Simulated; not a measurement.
**SiH (doublet): wave-function methods side by side at distance Si1–H2 = 1.366 Å, cc-pVTZ**

How much of the correlation energy of SiH (doublet) does each wave-function method recover here?

The runs use an electronic-structure code, Gaussian basis; cc-pVTZ, core rule «outside noble gas», up to 5 orbitals frozen.

The runs, in order: UHF; CCSD(T) on ROHF; CCSD(T) on UHF; BCCD(T) on ROHF; CISD; CCSDT(Q) on ROHF; CCSDT(Q) on UHF; CASSCF and MRCISD+Q, 3 electrons in 3 orbitals; CASSCF and NEVPT2, 3 electrons in 3 orbitals; CASSCF and MRCISD+Q, 5 electrons in 5 orbitals; CASSCF and NEVPT2, 5 electrons in 5 orbitals; Full CI.

22 further runs of the same task are left out: 1 for a known fault of the program, 19 that didn't finish, 2 set aside as unsound or not needed.

### Step 1. The system

The geometry derives from a PBE0/def2-TZVP stationary point (not a proven minimum). One bond is set to the value named and the two fragments are kept rigid.

2 atoms, charge 0, spin multiplicity 2.

Atoms are counted from 1 here; the program's logs count them from 0.

Bond lengths: Si1–H2 1.366 Å.

In the tables R marks a restricted open-shell determinant and U an unrestricted one; 'pair' is the active space of 3 electrons in 3 orbitals; 'valence' is the active space of 5 electrons in 5 orbitals; energies count from the table's Hartree-Fock row.

### Step 2. UHF

in.yaml reads:

```yaml
crystal:
  periodic: [false, false, false]
  atoms:
    - {symbol: Si, position_ang: [0.000000, 0.000000, 0.000000]}
    - {symbol: H, position_ang: [0.000000, 0.000000, 1.366000]}
basis:
  gaussian: {orbitals: cc-pVTZ}
magnetization: {spin_polarized: true, initial_magnetization: 1}
hamiltonian: {xc: hf}
output: {orbitals: {seedname: orbitals}}
```

Started as:

```console
dft run in.yaml --threads 1 --pin off --events-out ev --progress --plain --max-ram 2393MiB
```

The program printed:

```text
Functional definition: HF
  name "HF"
  cite "Fock, Z. Phys. 61, 126 (1930) doi:10.1007/BF01340294"
  parent pbe
  exchange = exact_x
  correlation = 0
415 factors; their error is unknown
mean field evaluation 1: about -7875.2012 eV, gradient 5.5e0 eV
mean field evaluation 2: about -7875.5363 eV, gradient 1.9e0 eV
mean field evaluation 4: about -7875.5970 eV, gradient 2.1e-1 eV
mean field evaluation 8: about -7875.7982 eV, gradient 6.0e-4 eV
mean field evaluation 16: about -7875.7960 eV, gradient 4.3e-1 eV
mean field evaluation 32: about -7875.2012 eV, gradient 5.5e0 eV
mean field evaluation 64: about -7875.8004 eV, gradient 9.5e-2 eV
mean field evaluation 96: about -7875.5979 eV, gradient 8.3e-2 eV
mean field -7875.80210289 eV, -289.4303888708 hartree, gradient 5.3e-6 eV, S^2 0.854077; 3 other end points of the search recorded, 0 dependent functions left out
reference -7875.80210289 eV, -289.4303888708 hartree; 8, 7 occupied and 40, 41 virtual orbitals, 415 factors
Total energy: -7875.80210289 eV, -289.4303888708 hartree
```

It took 0.39 s on 1 thread of Arm Neoverse V2, shared host.

From the report: ⟨S²⟩ of the determinant 0.854 (pure doublet: 0.75).

### Step 3. CCSD(T) on ROHF

in.yaml reads:

```yaml
crystal:
  periodic: [false, false, false]
  atoms:
    - {symbol: Si, position_ang: [0.000000, 0.000000, 0.000000]}
    - {symbol: H, position_ang: [0.000000, 0.000000, 1.366000]}
basis:
  gaussian: {orbitals: cc-pVTZ}
magnetization: {spin_polarized: false, initial_magnetization: 1}
correlation: {method: ccsd_t, electrons: outside_noble_gas}
output: {forces: true}
```

Same command.

The program printed, cut to the lines that bear on the results:

```text
Functional definition: HF
  name "HF"
  cite "Fock, Z. Phys. 61, 126 (1930) doi:10.1007/BF01340294"
  parent pbe
[...]
282 factors; integrals over basis functions are off by at most 8.0e-4 eV
[...]
mean field -7875.66458545 eV, -289.4253351982 hartree, gradient 1.4e-6 eV, S^2 0.750000; 2 other end points of the search recorded, 0 dependent functions left out
[...]
5 core orbitals not correlated: weight in the atoms' cores, before any rotation towards them, 1.000 or more for the frozen orbitals, at most 0.000 for the correlated occupied ones
reference -7875.66458545 eV, -289.4253351982 hartree; 3, 2 occupied and 40, 41 virtual orbitals, 282 factors
second order -2.27840577 eV of doubles, -0.06991640 eV of singles
cycle   1  -2.77280319 eV  change   -4.2e-1 eV  update   5.7e-2
[...]
cycle  11  -2.96272791 eV  change   -1.2e-7 eV  update   6.8e-7
perturbative correction -0.08354404 eV, -0.0030701869 hartree
[...]
Total energy: -7878.71085740 eV, -289.5372836276 hartree
Atom 0 at     0.000000     0.000000     0.000000 Å, force     0.000000    -0.000000    -3.504396 eV/Å
Atom 1 at     0.000000     0.000000     1.366000 Å, force    -0.000000     0.000000     3.504396 eV/Å
Dipole moment:     0.000000    -0.000000     0.104151 e Å
```

Run time: 1.3 s. Hardware: 1 thread of Arm Neoverse V2, shared host.

From the report: correlation -3.0463 eV; T1 0.022; largest double amplitude 0.09.

### Step 4. CCSD(T) on UHF

in.yaml: that of step 3 with these lines changed.

```diff
@@ -7,3 +7,3 @@
   gaussian: {orbitals: cc-pVTZ}
-magnetization: {spin_polarized: false, initial_magnetization: 1}
+magnetization: {spin_polarized: true, initial_magnetization: 1}
 correlation: {method: ccsd_t, electrons: outside_noble_gas}
```

Launched as before.

The program printed, cut to the lines that bear on the results:

```text
Functional definition: HF
  name "HF"
  cite "Fock, Z. Phys. 61, 126 (1930) doi:10.1007/BF01340294"
  parent pbe
[...]
282 factors; integrals over basis functions are off by at most 8.0e-4 eV
[...]
mean field -7875.80238733 eV, -289.4303993239 hartree, gradient 2.6e-6 eV, S^2 0.854074; 9 other end points of the search recorded, 0 dependent functions left out
determinant -7875.80238733 eV, -289.4303993239 hartree, with singles and doubles -7878.68545270 eV, -289.5363500219 hartree
determinant -7873.55043177 eV, -289.3476414832 hartree, with singles and doubles -7876.39691075 eV, -289.4522476567 hartree
determinant -7873.33059689 eV, -289.3395627007 hartree, with singles and doubles -7876.20231740 eV, -289.4450964828 hartree
determinant -7875.79849966 eV, -289.4302564547 hartree, with singles and doubles -7878.69822114 eV, -289.5368192533 hartree
determinant -7875.80238733 eV, -289.4303993239 hartree, with singles and doubles -7878.63028050 eV, -289.5343224809 hartree
determinant -7875.79849966 eV, -289.4302564547 hartree, with singles and doubles -7878.63318138 eV, -289.5344290865 hartree
5 core orbitals not correlated: weight in the atoms' cores, before any rotation towards them, 1.000 or more for the frozen orbitals, at most 0.000 for the correlated occupied ones
reference -7875.79849966 eV, -289.4302564547 hartree; 3, 2 occupied and 40, 41 virtual orbitals, 282 factors
second order -2.19262035 eV of doubles, -0.00000000 eV of singles
cycle   1  -2.83468129 eV  change    4.3e-7 eV  update   1.1e-6
[...]
cycle   3  -2.83468125 eV  change   -9.6e-8 eV  update   3.1e-7
perturbative correction -0.07832687 eV, -0.0028784592 hartree
[...]
Total energy: -7878.71150778 eV, -289.5373075284 hartree
Atom 0 at     0.000000     0.000000     0.000000 Å, force     0.000000     0.000000    -3.504030 eV/Å
Atom 1 at     0.000000     0.000000     1.366000 Å, force    -0.000000    -0.000000     3.504030 eV/Å
Dipole moment:    -0.000000     0.000000     0.104142 e Å
```

It took 2 s on 1 thread of Arm Neoverse V2, shared host.

From the report: ⟨S²⟩ of the determinant 0.772 (pure doublet: 0.75); correlation -2.9130 eV; T1 0.019; largest double amplitude 0.09.

### Step 5. BCCD(T) on ROHF

in.yaml reads:

```yaml
crystal:
  periodic: [false, false, false]
  atoms:
    - {symbol: Si, position_ang: [0.000000, 0.000000, 0.000000]}
    - {symbol: H, position_ang: [0.000000, 0.000000, 1.366000]}
basis:
  gaussian: {orbitals: cc-pVTZ}
magnetization: {spin_polarized: false, initial_magnetization: 1}
correlation: {method: bccd_t, electrons: outside_noble_gas}
```

The command is unchanged.

The program printed, cut to the lines that bear on the results:

```text
Functional definition: HF
  name "HF"
  cite "Fock, Z. Phys. 61, 126 (1930) doi:10.1007/BF01340294"
  parent pbe
[...]
282 factors; integrals over basis functions are off by at most 8.0e-4 eV
[...]
mean field -7875.66458545 eV, -289.4253351982 hartree, gradient 1.4e-6 eV, S^2 0.750000; 2 other end points of the search recorded, 0 dependent functions left out
[...]
5 core orbitals not correlated: weight in the atoms' cores, before any rotation towards them, 1.000 or more for the frozen orbitals, at most 0.000 for the correlated occupied ones
reference -7875.66458545 eV, -289.4253351982 hartree; 3, 2 occupied and 40, 41 virtual orbitals, 282 factors
second order -2.27840577 eV of doubles, -0.06991640 eV of singles
cycle   1  -2.78204651 eV  change   -4.3e-1 eV  update   5.8e-2
[...]
cycle   9  -2.96346705 eV  change    4.7e-6 eV  update   5.2e-6
perturbative correction -0.08244343 eV, -0.0030297402 hartree
Total energy: -7878.71049593 eV, -289.5372703437 hartree
```

Run time: 0.75 s. Hardware: 1 thread of Arm Neoverse V2, shared host.

From the report: correlation -3.0459 eV; largest double amplitude 0.09.

### Step 6. CISD

in.yaml: that of step 5 with these lines changed.

```diff
@@ -8,2 +8,2 @@
 magnetization: {spin_polarized: false, initial_magnetization: 1}
-correlation: {method: bccd_t, electrons: outside_noble_gas}
+correlation: {active_space: {ras: {orbitals: [2, 1, 40], electrons: 5, max_holes: 2, max_particles: 2}, fixed_orbitals: true}}
```

The command is unchanged.

The program printed:

```text
Functional definition: HF
  name "HF"
  cite "Fock, Z. Phys. 61, 126 (1930) doi:10.1007/BF01340294"
  parent pbe
  exchange = exact_x
  correlation = 0
282 factors; integrals over basis functions are off by at most 8.0e-4 eV
mean field evaluation 1: about -7875.3785 eV, gradient 6.5e0 eV
mean field evaluation 2: about -7875.3799 eV, gradient 6.5e0 eV
mean field evaluation 4: about -7875.6639 eV, gradient 4.2e-1 eV
mean field evaluation 8: about -7875.6646 eV, gradient 2.4e-4 eV
mean field evaluation 16: about -7875.6646 eV, gradient 6.8e-7 eV
mean field -7875.66458545 eV, -289.4253351982 hartree, gradient 1.4e-6 eV, S^2 0.750000; 2 other end points of the search recorded, 0 dependent functions left out
reference -7875.66458545 eV, -289.4253351982 hartree; 8, 7 occupied and 40, 41 virtual orbitals, 282 factors
state -7878.54126646 eV, -289.5310512754 hartree
Total energy: -7878.54126646 eV, -289.5310512754 hartree
```

Run time: 0.57 s. Hardware: 1 thread of Arm Neoverse V2, shared host.

From the report: 5,083 determinants.

### Step 7. CCSDT(Q) on ROHF

in.yaml: that of step 6 with these lines changed.

```diff
@@ -8,2 +8,2 @@
 magnetization: {spin_polarized: false, initial_magnetization: 1}
-correlation: {active_space: {ras: {orbitals: [2, 1, 40], electrons: 5, max_holes: 2, max_particles: 2}, fixed_orbitals: true}}
+correlation: {method: ccsdt_q, electrons: outside_noble_gas}
```

Same command.

The program printed, cut to the lines that bear on the results:

```text
Functional definition: HF
  name "HF"
  cite "Fock, Z. Phys. 61, 126 (1930) doi:10.1007/BF01340294"
  parent pbe
[...]
521 factors; integrals over basis functions are off by at most 1.4e-7 eV
[...]
mean field -7875.66458789 eV, -289.4253352877 hartree, gradient 1.7e-6 eV, S^2 0.750000; 2 other end points of the search recorded, 0 dependent functions left out
[...]
5 core orbitals not correlated: weight in the atoms' cores, before any rotation towards them, 1.000 or more for the frozen orbitals, at most 0.000 for the correlated occupied ones
reference -7875.66458789 eV, -289.4253352877 hartree; 3, 2 occupied and 40, 41 virtual orbitals, 521 factors
second order -2.27841819 eV of doubles, -0.06991633 eV of singles
cycle   1  -2.77279776 eV  change   -4.2e-1 eV  update   6.2e-2
[...]
cycle  13  -3.06657237 eV  change    5.6e-7 eV  update   2.9e-7
perturbative correction -0.00206790 eV, -0.0000759938 hartree
Total energy: -7878.73322816 eV, -289.5381057375 hartree
```

Wall time 8 s (1 thread of Arm Neoverse V2, shared host).

From the report: correlation -3.0686 eV; T1 0.022; largest double amplitude 0.10.

### Step 8. CCSDT(Q) on UHF

in.yaml: that of step 7 with these lines changed.

```diff
@@ -7,3 +7,3 @@
   gaussian: {orbitals: cc-pVTZ}
-magnetization: {spin_polarized: false, initial_magnetization: 1}
+magnetization: {spin_polarized: true, initial_magnetization: 1}
 correlation: {method: ccsdt_q, electrons: outside_noble_gas}
```

Same command.

The program printed, cut to the lines that bear on the results:

```text
Functional definition: HF
  name "HF"
  cite "Fock, Z. Phys. 61, 126 (1930) doi:10.1007/BF01340294"
  parent pbe
[...]
521 factors; integrals over basis functions are off by at most 1.4e-7 eV
[...]
mean field -7875.80238997 eV, -289.4303994209 hartree, gradient 1.9e-6 eV, S^2 0.854075; 9 other end points of the search recorded, 0 dependent functions left out
determinant -7875.80238997 eV, -289.4303994209 hartree, with singles and doubles -7878.68546460 eV, -289.5363504593 hartree
determinant -7873.55043419 eV, -289.3476415721 hartree, with singles and doubles -7876.39692197 eV, -289.4522480688 hartree
determinant -7873.33059792 eV, -289.3395627386 hartree, with singles and doubles -7876.20231407 eV, -289.4450963605 hartree
determinant -7875.79850226 eV, -289.4302565500 hartree, with singles and doubles -7878.69823297 eV, -289.5368196881 hartree
determinant -7875.80238997 eV, -289.4303994209 hartree, with singles and doubles -7878.63028156 eV, -289.5343225198 hartree
determinant -7875.79850226 eV, -289.4302565500 hartree, with singles and doubles -7878.63318258 eV, -289.5344291303 hartree
5 core orbitals not correlated: weight in the atoms' cores, before any rotation towards them, 1.000 or more for the frozen orbitals, at most 0.000 for the correlated occupied ones
reference -7875.79850226 eV, -289.4302565500 hartree; 3, 2 occupied and 40, 41 virtual orbitals, 521 factors
second order -2.19263209 eV of doubles, -0.00000000 eV of singles
cycle   1  -2.61589885 eV  change   -4.2e-1 eV  update   6.5e-2
[...]
cycle  14  -2.93349735 eV  change   -3.6e-8 eV  update   2.1e-7
perturbative correction -0.00197275 eV, -0.0000724973 hartree
Total energy: -7878.73397236 eV, -289.5381330866 hartree
```

Wall time 9 s (1 thread of Arm Neoverse V2, shared host).

From the report: ⟨S²⟩ of the determinant 0.772 (pure doublet: 0.75); correlation -2.9355 eV; T1 0.019; largest double amplitude 0.10.

(Part 1 of 2 ends here.)
